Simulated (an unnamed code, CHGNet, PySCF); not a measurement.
## How well does each level of theory give the cohesive energy of diamond-structure Si?

Reference value: 4.68 ± 0.08 eV/atom (measured, from 0 K enthalpies of formation; zero-point vibration energy (9/8 kB θD) added; as tabulated in Csonka et al. (2009), arXiv:0903.4037).

```json
[
 {"level (code)": "CHGNet 0.3.0", "value (eV/atom)": "4.24", "cell (Å³/atom)": "20.36", "error (eV/atom)": "-0.44"},
 {"level (code)": "LDA (unnamed code)", "value (eV/atom)": "5.29", "cell (Å³/atom)": "19.70", "error (eV/atom)": "+0.61"},
 {"level (code)": "PBE (PySCF)", "value (eV/atom)": "4.56 ± 0.04", "cell (Å³/atom)": "20.50", "error (eV/atom)": "-0.12"},
 {"level (code)": "PBE0 (PySCF)", "value (eV/atom)": "4.51 ± 0.07", "cell (Å³/atom)": "20.14", "error (eV/atom)": "-0.17"},
 {"level (code)": "Hartree–Fock (PySCF)", "value (eV/atom)": "3.12 ± 0.08", "cell (Å³/atom)": "20.78", "error (eV/atom)": "-1.56"},
 {"level (code)": "CCSD (PySCF)", "value (eV/atom)": "4.71 ± 0.2", "cell (Å³/atom)": "19.85", "error (eV/atom)": "+0.03"}
]
```

Leaving aside CHGNet 0.3.0 (doubt noted below): Once the reference is moved by up to 0.08 eV/atom (a margin picked here for doubts on the reference and the settings) and values within 0.03 eV/atom count as equal, the nearest can be CCSD (+0.03 eV/atom) or PBE (-0.12 eV/atom). This leaves out the bars on the computed values: within them PBE0 can be nearest too, and CCSD's bar of 0.2 eV/atom is too wide to settle its place. Farthest off among them: Hartree–Fock (-1.56 eV/atom). Within 0.3 eV/atom: PBE, PBE0, CCSD.

Published values of wave-function and many-body methods: 4.15 eV/atom (published CCSD value, static lattice, TZVP, extrapolated in k, at the 300 K lattice constant; McClain et al. (2017), arXiv:1701.04832). The CCSD value in the table lies above this one by more than its bar, so its closeness to the measured value is no proof that CCSD is accurate here.

Free atoms are spin-polarised, in the lowest state found; at levels without +SOC their spin–orbit coupling is left out.  A ± on a computed value is a rough bar: the spread of its extrapolation, a floor set from checks against published values, or a statistical error. CHGNet 0.3.0: free atoms can lie outside what these potentials were trained on. Each level is taken at its own relaxed cell. The unnamed code's density-functional and Hartree–Fock values are scalar-relativistic unless marked +SOC, with PAW data made under PBE.

Machine-learned potentials (CHGNet 0.3.0) are trained on DFT data: a solid inside that data is no test of them.

Differences are worked out from the printed values.

The unnamed code is a program for electronic structure.
